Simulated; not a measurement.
**C4H10N2: single points with varied inputs**

Aim: run C4H10N2 under a spread of inputs, and see what each costs and gives.

Method: the settings change from run to run; program: unnamed code, Gaussian basis.

## Step 1: The geometry

An earlier PBE0-D4 in a triple-zeta def2 set relaxation fixed the geometry.

SMILES `C/N=C(\C)NC`, 16 atoms, charge 0, spin multiplicity 1.

Atoms are counted from 1 here; the program's logs count them from 0.

Bond lengths: C1–N2 1.439 Å, C1–H7 1.091 Å, C1–H8 1.099 Å, C1–H9 1.099 Å, N2–C3 1.274 Å, C3–C4 1.503 Å, C3–N5 1.368 Å, C4–H10 1.091 Å, C4–H11 1.093 Å, C4–H12 1.093 Å, N5–C6 1.439 Å, N5–H13 1.004 Å, C6–H14 1.096 Å, C6–H15 1.090 Å, C6–H16 1.091 Å. Angles: N2–C1–H7 109.2°, N2–C1–H8 113.1°, N2–C1–H9 112.7°, H7–C1–H8 107.2°, H7–C1–H9 107.2°, H8–C1–H9 107.0°, C1–N2–C3 118.3°, N2–C3–C4 125.4°, N2–C3–N5 119.4°, C4–C3–N5 115.2°, C3–C4–H10 112.3°, C3–C4–H11 110.3°, C3–C4–H12 110.1°, H10–C4–H11 108.7°, H10–C4–H12 108.1°, H11–C4–H12 107.1°, C3–N5–C6 120.2°, C3–N5–H13 116.5° and more.

## Step 2: PBEsol/cc-pVDZ

Set apart from the defaults: unrestricted orbitals.

Input file in.yaml:

```yaml
crystal:
  periodic: [false, false, false]
  atoms:
    - {symbol: C, position_ang: [0.100812, -1.976749, 0.883345]}
    - {symbol: N, position_ang: [-0.471698, -0.687478, 0.599838]}
    - {symbol: C, position_ang: [0.193856, 0.124513, -0.122121]}
    - {symbol: C, position_ang: [1.530758, -0.159187, -0.746661]}
    - {symbol: N, position_ang: [-0.296080, 1.382192, -0.343352]}
    - {symbol: C, position_ang: [-1.627261, 1.726560, 0.080808]}
    - {symbol: H, position_ang: [-0.609462, -2.565034, 1.466524]}
    - {symbol: H, position_ang: [0.335900, -2.553853, -0.022461]}
    - {symbol: H, position_ang: [1.026948, -1.910073, 1.471994]}
    - {symbol: H, position_ang: [1.913168, 0.691291, -1.312142]}
    - {symbol: H, position_ang: [1.462882, -1.021225, -1.414499]}
    - {symbol: H, position_ang: [2.260950, -0.409450, 0.026587]}
    - {symbol: H, position_ang: [0.081577, 1.878515, -1.129779]}
    - {symbol: H, position_ang: [-2.391768, 1.105579, -0.400016]}
    - {symbol: H, position_ang: [-1.812616, 2.775972, -0.150599]}
    - {symbol: H, position_ang: [-1.720564, 1.575927, 1.156935]}
basis:
  gaussian: {orbitals: cc-pVDZ}
magnetization: {spin_polarized: true, initial_magnetization: 0}
hamiltonian: {xc: {name: PBEsol}}
output: {forces: true}
```

Launch:

```sh
$ dft run in.yaml --threads 4 --pin off --events-out ev --progress --plain --max-ram 11315MiB
```

The log of the run (excerpt; [...] marks lines left out):

```text
Functional definition: PBEsol
  name "PBEsol"
  cite "Perdew et al., Phys. Rev. Lett. 100, 136406 (2008) doi:10.1103/PhysRevLett.100.136406"
  cite "Perdew, Burke & Ernzerhof, Phys. Rev. Lett. 77, 3865 (1996) doi:10.1103/PhysRevLett.77.3865"
  parent pbesol
[...]
1696 factors; their error is unknown
[...]
mean field -7251.38278454 eV, -266.4834021679 hartree, gradient 2.8e-5 eV, S^2 0.000000; 0 other end points of the search recorded, 0 dependent functions left out
[...]
reference -7251.38282141 eV, -266.4834035230 hartree; 24, 24 occupied and 110, 110 virtual orbitals, 1696 factors
Total energy: -7251.38282141 eV, -266.4834035230 hartree
Atom 0 at     0.100812    -1.976749     0.883345 Å, force    -0.248034     0.595511    -0.135122 eV/Å
Atom 1 at    -0.471698    -0.687478     0.599838 Å, force    -0.853271    -0.583108     0.711696 eV/Å
Atom 2 at     0.193856     0.124513    -0.122121 Å, force     0.677522     0.308980    -0.537266 eV/Å
Atom 3 at     1.530758    -0.159187    -0.746661 Å, force    -0.422238     0.195347     0.138572 eV/Å
Atom 4 at    -0.296080     1.382192    -0.343352 Å, force    -0.281635     0.053172     0.484927 eV/Å
Atom 5 at    -1.627261     1.726560     0.080808 Å, force     0.485088    -0.060573    -0.217965 eV/Å
Atom 6 at    -0.609462    -2.565034     1.466524 Å, force    -0.401757    -0.396887     0.360530 eV/Å
Atom 7 at     0.335900    -2.553853    -0.022461 Å, force     0.172890    -0.372599    -0.522980 eV/Å
Atom 8 at     1.026948    -1.910073     1.471994 Å, force     0.566339    -0.004564     0.340368 eV/Å
Atom 9 at     1.913168     0.691291    -1.312142 Å, force     0.264856     0.485150    -0.341300 eV/Å
Atom 10 at     1.462882    -1.021225    -1.414499 Å, force    -0.020475    -0.523178    -0.381359 eV/Å
Atom 11 at     2.260950    -0.409450     0.026587 Å, force     0.440177    -0.163694     0.444272 eV/Å
Atom 12 at     0.081577     1.878515    -1.129779 Å, force     0.312654     0.386538    -0.632298 eV/Å
Atom 13 at    -2.391768     1.105579    -0.400016 Å, force    -0.491094    -0.388361    -0.251775 eV/Å
Atom 14 at    -1.812616     2.775972    -0.150599 Å, force    -0.129050     0.606781    -0.120223 eV/Å
Atom 15 at    -1.720564     1.575927     1.156935 Å, force    -0.071972    -0.138515     0.659924 eV/Å
Dipole moment:     0.247378     0.250999    -0.346577 e Å
```

Wall time 0.95 s (4 threads of AMD EPYC 9R45, shared host).

Largest force 1.255 eV/Å, dipole 2.37 D, ⟨S²⟩ 0.000.

## Step 3: wB97X/aug-cc-pVDZ

in.yaml: that of step 2 with these lines changed.

```diff
@@ -20,5 +20,4 @@
 basis:
-  gaussian: {orbitals: cc-pVDZ}
-magnetization: {spin_polarized: true, initial_magnetization: 0}
-hamiltonian: {xc: {name: PBEsol}}
+  gaussian: {orbitals: aug-cc-pVDZ}
+hamiltonian: {xc: {name: wB97X}}
 output: {forces: true}
```

Same command.

The log of the run (excerpt; [...] marks lines left out):

```text
Functional definition: wB97X
  name "wB97X"
  cite "Chai & Head-Gordon, J. Chem. Phys. 128, 084106 (2008) doi:10.1063/1.2834918"
  cite "Becke, J. Chem. Phys. 107, 8554 (1997) doi:10.1063/1.475007"
[...]
  # The coefficients of nought are those of the uniform gas.
[...]
      + exact_x_lr(omega)
[...]
      + integral(e_c_pw_opposite_spin*poly(b97_u_opposite, 1, cos1, cos2, cos3, cos4))
2040 factors; their error is unknown
967 factors; integrals over basis functions are off by at most 2.4e-6 eV
[...]
mean field -7289.90777554 eV, -267.8991694740 hartree, gradient 1.5e-5 eV, S^2 0.000000; 0 other end points of the search recorded, 0 dependent functions left out
[...]
reference -7289.90769599 eV, -267.8991665507 hartree; 24, 24 occupied and 204, 204 virtual orbitals, 2040 factors
Total energy: -7289.90769599 eV, -267.8991665507 hartree
[...]
Atom 6 at    -0.609462    -2.565034     1.466524 Å, force    -0.126713    -0.099571     0.101230 eV/Å
Atom 7 at     0.335900    -2.553853    -0.022461 Å, force     0.025840    -0.081247    -0.164263 eV/Å
Atom 8 at     1.026948    -1.910073     1.471994 Å, force     0.146944     0.041162     0.099816 eV/Å
Atom 9 at     1.913168     0.691291    -1.312142 Å, force     0.052705     0.170547    -0.103358 eV/Å
Atom 10 at     1.462882    -1.021225    -1.414499 Å, force    -0.021979    -0.157044    -0.126271 eV/Å
Atom 11 at     2.260950    -0.409450     0.026587 Å, force     0.128406    -0.041573     0.150372 eV/Å
Atom 12 at     0.081577     1.878515    -1.129779 Å, force     0.066204     0.089963    -0.115605 eV/Å
Atom 13 at    -2.391768     1.105579    -0.400016 Å, force    -0.117261    -0.119044    -0.094323 eV/Å
Atom 14 at    -1.812616     2.775972    -0.150599 Å, force    -0.027079     0.196980    -0.045583 eV/Å
Atom 15 at    -1.720564     1.575927     1.156935 Å, force    -0.003358    -0.022089     0.205602 eV/Å
Dipole moment:     0.294483     0.219570    -0.374205 e Å
```

It took 4.1 s on 4 threads of AMD EPYC 9R45, shared host; peak memory 1.1 GiB.

Largest force 0.431 eV/Å, dipole 2.52 D.

## Step 4: B97M-V/def2-mTZVP

Options: atoms shaken by 0.15 Å.

Input file in.yaml:

```yaml
crystal:
  periodic: [false, false, false]
  atoms:
    - {symbol: C, position_ang: [0.056871, -2.287880, 0.842475]}
    - {symbol: N, position_ang: [-0.229356, -0.746844, 0.426200]}
    - {symbol: C, position_ang: [0.322547, 0.390705, -0.166158]}
    - {symbol: C, position_ang: [1.377598, -0.269008, -0.544698]}
    - {symbol: N, position_ang: [-0.342059, 1.415650, -0.310508]}
    - {symbol: C, position_ang: [-1.452284, 1.845288, 0.043132]}
    - {symbol: H, position_ang: [-0.622689, -2.235210, 1.312614]}
    - {symbol: H, position_ang: [0.597547, -2.388395, -0.194651]}
    - {symbol: H, position_ang: [0.965483, -2.029293, 1.492912]}
    - {symbol: H, position_ang: [1.702553, 0.780288, -1.176521]}
    - {symbol: H, position_ang: [1.427356, -0.900480, -1.397055]}
    - {symbol: H, position_ang: [2.147560, -0.276151, -0.058730]}
    - {symbol: H, position_ang: [0.031122, 1.901930, -0.839456]}
    - {symbol: H, position_ang: [-2.346971, 0.894806, -0.035936]}
    - {symbol: H, position_ang: [-2.051990, 2.581510, -0.081711]}
    - {symbol: H, position_ang: [-1.831068, 1.579268, 1.214468]}
basis:
  gaussian: {orbitals: def2-mTZVP}
hamiltonian: {xc: {name: B97M-V}}
output: {forces: true}
```

Same command.

The log of the run (excerpt; [...] marks lines left out):

```text
Functional definition: B97M-V
  name "B97M-V"
  cite "Mardirossian & Head-Gordon, J. Chem. Phys. 142, 074111 (2015) doi:10.1063/1.4907719"
  cite "Becke, J. Chem. Phys. 107, 8554 (1997) doi:10.1063/1.475007"
  cite "Vydrov & Van Voorhis, J. Chem. Phys. 133, 244103 (2010) doi:10.1063/1.3521275"
  # Of w^i u^j: cxij and so on, Table III.
[...]
  gx(w, u) = cx00 + cx01*u + cx02*u^2 + (cx10 + cx11*u)*w
  gss(w, u) = css00 + css02*u^2 + css10*w + (css32*w^3 + css42*w^4)*u^2
  gos(w, u) = cos00 + cos01*u + cos03*u^3 + cos10*w + cos32*w^3*u^2
[...]
      + integral(e_c_pw_mod_opposite_spin*gos(b97_w_opposite, b97_u_opposite)) + vv10(b, c)
1452 factors; their error is unknown
[...]
mean field -7277.09418018 eV, -267.4282785301 hartree, gradient 3.0e-5 eV, S^2 0.000000; 0 other end points of the search recorded, 0 dependent functions left out
[...]
Atom 6 at    -0.622689    -2.235210     1.312614 Å, force   -16.781592    -1.620193    10.283200 eV/Å
Atom 7 at     0.597547    -2.388395    -0.194651 Å, force    -2.136917    -2.276957     1.897321 eV/Å
Atom 8 at     0.965483    -2.029293     1.492912 Å, force    -0.982670    -1.365862    -0.303842 eV/Å
Atom 9 at     1.702553     0.780288    -1.176521 Å, force     2.180111    -0.955713    -1.023192 eV/Å
Atom 10 at     1.427356    -0.900480    -1.397055 Å, force    -0.684153    -1.147537    -0.461724 eV/Å
Atom 11 at     2.147560    -0.276151    -0.058730 Å, force     8.128340    -0.780940     6.206172 eV/Å
Atom 12 at     0.031122     1.901930    -0.839456 Å, force     8.483716    11.162458   -11.743291 eV/Å
Atom 13 at    -2.346971     0.894806    -0.035936 Å, force     1.787213     1.732774    -1.267585 eV/Å
Atom 14 at    -2.051990     2.581510    -0.081711 Å, force    -2.009399     5.702066    -2.280616 eV/Å
Atom 15 at    -1.831068     1.579268     1.214468 Å, force     2.263609     1.178794    -1.592816 eV/Å
Dipole moment:     0.120326     0.281846    -0.141221 e Å
```

Wall time 2.3 s (4 threads of AMD EPYC 9R45, shared host); peak memory 0.3 GiB.

Largest force 25.456 eV/Å, dipole 1.62 D.

## Step 5: PBE/STO-3G

This run has atoms shaken by 0.03 Å, density fitting with def2-universal-jkfit, D4 dispersion.

Input file in.yaml:

```yaml
crystal:
  periodic: [false, false, false]
  atoms:
    - {symbol: C, position_ang: [0.102462, -1.986288, 0.869747]}
    - {symbol: N, position_ang: [-0.494853, -0.655673, 0.562333]}
    - {symbol: C, position_ang: [0.171132, 0.094184, -0.116880]}
    - {symbol: C, position_ang: [1.559535, -0.156464, -0.734248]}
    - {symbol: N, position_ang: [-0.264876, 1.397416, -0.339180]}
    - {symbol: C, position_ang: [-1.623679, 1.711475, 0.081076]}
    - {symbol: H, position_ang: [-0.641014, -2.572790, 1.493536]}
    - {symbol: H, position_ang: [0.296862, -2.559135, -0.013652]}
    - {symbol: H, position_ang: [0.968348, -1.881399, 1.508681]}
    - {symbol: H, position_ang: [1.959089, 0.700929, -1.322648]}
    - {symbol: H, position_ang: [1.505893, -0.991243, -1.382329]}
    - {symbol: H, position_ang: [2.321610, -0.379777, 0.025008]}
    - {symbol: H, position_ang: [0.070865, 1.868617, -1.126237]}
    - {symbol: H, position_ang: [-2.391847, 1.129426, -0.469947]}
    - {symbol: H, position_ang: [-1.853883, 2.749974, -0.158663]}
    - {symbol: H, position_ang: [-1.708168, 1.560867, 1.149370]}
basis:
  gaussian: {orbitals: STO-3G, fitting: {mean_field: def2-universal-jkfit}}
hamiltonian: {xc: {name: PBE}, dispersion: d4}
```

The command is unchanged.

The log of the run:

```text
Functional definition: PBE
  name "PBE"
  cite "Perdew, Burke & Ernzerhof, Phys. Rev. Lett. 77, 3865 (1996) doi:10.1103/PhysRevLett.77.3865"
  parent pbe
  parameter kappa = 0.804
  parameter beta = 0.06672455060314922
  exchange = pbe_x(kappa = kappa, mu = beta*pi^2/3)
  correlation = pbe_c(beta = beta)
634 factors; integrals over basis functions are off by at most 4.4e-3 eV
mean field evaluation 1: about -7187.8386 eV, gradient 2.4e1 eV
mean field evaluation 2: about -7181.0988 eV, gradient 5.6e1 eV
mean field evaluation 4: about -7189.5249 eV, gradient 1.9e0 eV
mean field evaluation 8: about -7189.5304 eV, gradient 1.4e-2 eV
mean field -7189.53037493 eV, -264.2103680399 hartree, gradient 1.8e-5 eV, S^2 0.000000; 0 other end points of the search recorded, 0 dependent functions left out
reference -7189.53040422 eV, -264.2103691162 hartree; 24, 24 occupied and 16, 16 virtual orbitals, 634 factors
Total energy: -7189.84565195 eV, -264.2219542566 hartree
```

Wall time 0.2 s (4 threads of AMD EPYC 9R45, shared host).

[end of part 1 of 2]
